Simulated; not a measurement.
# SiN₂H (sextet): correlated methods under varied settings, part 2 of 2

Gaussian basis; the settings change from run to run. The steps go on from the part before.

## 6. CCSD on UHF/cc-pVDZ

File in.yaml:

```yaml
crystal:
  periodic: [false, false, false]
  atoms:
    - {symbol: N, position_ang: [0.000000, -0.484969, 1.254083]}
    - {symbol: Si, position_ang: [0.000000, 0.524235, 0.018749]}
    - {symbol: N, position_ang: [0.000000, -0.526367, -1.454098]}
    - {symbol: H, position_ang: [0.000000, -0.553520, 2.257049]}
basis:
  gaussian: {orbitals: cc-pVDZ}
magnetization: {spin_polarized: true, initial_magnetization: 5}
hamiltonian: {pseudopotentials: {relativity: scalar}}
correlation: {method: ccsd, electrons: all, diis_vectors: 2}
accuracy: high
output: {forces: true}
```

Launch:

```sh
$ dft run in.yaml --threads 1 --pin off --events-out ev --progress --plain --max-ram 2393MiB
```

The program printed:

```text
Functional definition: HF
  name "HF"
  cite "Fock, Z. Phys. 61, 126 (1930) doi:10.1007/BF01340294"
  parent pbe
  exchange = exact_x
  correlation = 0
1091 factors; integrals over basis functions are off by at most 3.6e-9 eV
mean field evaluation 1: about -10847.6598 eV, gradient 1.9e1 eV
mean field evaluation 2: about -10847.6776 eV, gradient 1.9e1 eV
mean field evaluation 4: about -10850.1980 eV, gradient 3.5e0 eV
mean field evaluation 8: about -10851.2784 eV, gradient 1.3e0 eV
mean field evaluation 16: about -10851.4473 eV, gradient 7.7e-3 eV
mean field evaluation 32: about -10851.4473 eV, gradient 3.2e-6 eV
mean field evaluation 64: about -10851.4145 eV, gradient 3.4e-1 eV
mean field evaluation 96: about -10851.4473 eV, gradient 1.4e-8 eV
mean field evaluation 128: about -10851.4474 eV, gradient 1.0e-1 eV
mean field evaluation 160: about -10849.7736 eV, gradient 4.8e-1 eV
mean field evaluation 192: about -10848.3979 eV, gradient 8.2e0 eV
mean field evaluation 224: about -10846.6179 eV, gradient 3.2e-2 eV
mean field evaluation 256: about -10848.4421 eV, gradient 8.7e-4 eV
mean field evaluation 288: about -10851.3650 eV, gradient 1.3e0 eV
mean field evaluation 320: about -10849.4271 eV, gradient 1.0e0 eV
mean field evaluation 352: about -10848.7618 eV, gradient 4.1e0 eV
mean field evaluation 384: about -10849.2982 eV, gradient 7.3e-1 eV
mean field evaluation 416: about -10848.3011 eV, gradient 1.1e0 eV
mean field evaluation 448: about -10847.1430 eV, gradient 1.2e-3 eV
mean field evaluation 480: about -10851.9058 eV, gradient 4.2e-2 eV
mean field evaluation 512: about -10849.7848 eV, gradient 9.3e-2 eV
mean field evaluation 544: about -10840.5175 eV, gradient 1.8e1 eV
mean field evaluation 576: about -10848.4803 eV, gradient 4.7e0 eV
mean field evaluation 608: about -10849.3407 eV, gradient 1.2e0 eV
mean field -10851.90597926 eV, -398.8001890517 hartree, gradient 1.8e-8 eV, S^2 8.783027; 13 other end points of the search recorded, 0 dependent functions left out
determinant -10851.90597926 eV, -398.8001890517 hartree, with singles and doubles -10860.77558425 eV, -399.1261410229 hartree
determinant -10851.44734333 eV, -398.7833344921 hartree, with singles and doubles -10860.26357520 eV, -399.1073250375 hartree
determinant -10849.78551249 eV, -398.7222633354 hartree, with singles and doubles -10858.98977636 eV, -399.0605137935 hartree
determinant -10849.52033339 eV, -398.7125181829 hartree, with singles and doubles -10859.21548074 eV, -399.0688082765 hartree
determinant -10849.38161344 eV, -398.7074203190 hartree, with singles and doubles -10858.15831307 eV, -399.0299580813 hartree
determinant -10849.30821014 eV, -398.7047227974 hartree, with singles and doubles -10858.44588045 eV, -399.0405259876 hartree
determinant -10849.02525244 eV, -398.6943242936 hartree, with singles and doubles -10857.70204712 eV, -399.0131906168 hartree
determinant -10848.44208457 eV, -398.6728932697 hartree, with singles and doubles -10857.51342118 eV, -399.0062587413 hartree
determinant -10851.90597926 eV, -398.8001890517 hartree, with singles and doubles -10860.77750598 eV, -399.1262116454 hartree
determinant -10851.44734333 eV, -398.7833344921 hartree, with singles and doubles -10860.27484349 eV, -399.1077391397 hartree
reference -10851.90597926 eV, -398.8001890517 hartree; 17, 12 occupied and 34, 39 virtual orbitals, 1091 factors
second order -7.74902360 eV of doubles, -0.00000000 eV of singles
cycle   1  -8.87152799 eV  change   -1.3e-6 eV  update   3.3e-6
cycle   2  -8.87152842 eV  change   -4.3e-7 eV  update   2.0e-6
cycle   3  -8.87152834 eV  change    7.9e-8 eV  update   1.3e-6
cycle   4  -8.87152755 eV  change    7.9e-7 eV  update   4.7e-7
cycle   5  -8.87152688 eV  change    6.7e-7 eV  update   3.1e-7
cycle   6  -8.87152680 eV  change    8.7e-8 eV  update   1.7e-7
cycle   7  -8.87152680 eV  change   -8.6e-9 eV  update   1.1e-7
cycle   8  -8.87152690 eV  change   -9.1e-8 eV  update   8.5e-8
cycle   9  -8.87152692 eV  change   -2.0e-8 eV  update   6.1e-8
cycle  10  -8.87152695 eV  change   -3.1e-8 eV  update   4.5e-8
cycle  11  -8.87152697 eV  change   -2.2e-8 eV  update   3.2e-8
cycle  12  -8.87152689 eV  change    7.5e-8 eV  update   7.5e-8
cycle  13  -8.87152690 eV  change   -6.0e-9 eV  update   2.8e-8
cycle  14  -8.87152690 eV  change   -3.5e-9 eV  update   1.4e-8
cycle  15  -8.87152691 eV  change   -2.0e-9 eV  update   7.4e-9
cycle  16  -8.87152691 eV  change   -2.7e-9 eV  update   3.8e-9
cycle  17  -8.87152691 eV  change   -1.0e-9 eV  update   2.0e-9
the calculation of the forces begins
mean field evaluation 640: about -10851.9060 eV, gradient 1.8e-8 eV
Total energy: -10860.77750617 eV, -399.1262116522 hartree
Relativity: scalar
Atom 0 at     0.000000    -0.484969     1.254083 Å, force    -0.000000    -4.780761     5.211300 eV/Å
Atom 1 at     0.000000     0.524235     0.018749 Å, force     0.000000     6.156543    -3.517532 eV/Å
Atom 2 at     0.000000    -0.526367    -1.454098 Å, force    -0.000000    -1.479783    -2.200758 eV/Å
Atom 3 at     0.000000    -0.553520     2.257049 Å, force     0.000000     0.104002     0.506990 eV/Å
Dipole moment:     0.000000     0.070013     0.546364 e Å
```

It took 92 s on 1 thread of Arm Neoverse V1, shared host; peak memory 0.44 GiB.

From the report: ⟨S²⟩ of the determinant 8.783 (pure sextet: 8.75); correlation -8.8715 eV; T1 0.017; largest double amplitude 0.03.

## 7. The runs in one table

Where basis and cores are those of an earlier UCCSDT(Q)/cc-pVDZ run (-10844.5034 eV), and the records show the same count of frozen orbitals and kind of state, the miss against it is given; a blank cell means that this couldn't be shown.

```
                               level         correlated  functions  energy (eV)  from UCCSDT(Q) (meV)   time
             CCSD on ROHF/def2-mTZVP  outside noble gas         63  -10845.5701                         27 s
              BCCD(T) on ROHF/STO-3G                all         20  -10708.1839                        2.3 s
     CCSD/cc-pVDZ (on PBE0 orbitals)  outside noble gas         51  -10844.1509                 352.5   37 s
              CCSD(T) on UHF/cc-pVDZ                all         51  -10844.7337                         69 s
CCSD on UHF/cc-pVDZ (relativity set)                all         51  -10860.7775                         92 s
```

## 8. Summary of results

The summary covers parts 1 to 2.

| quantity | value |
| --- | --- |
| runs | 5 |
| quickest | BCCD(T) on ROHF/STO-3G, 2.3 s |
| slowest | CCSD on UHF/cc-pVDZ (relativity set), 92 s |

What this shows: Total energies in different bases, with other cores or another treatment of relativity can't be set against each other. CCSD on UHF/cc-pVDZ (relativity set) took 41 times as long as BCCD(T) on ROHF/STO-3G; the jobs differ in more than the method. Cores frozen from Kohn-Sham orbitals shift the total energy.
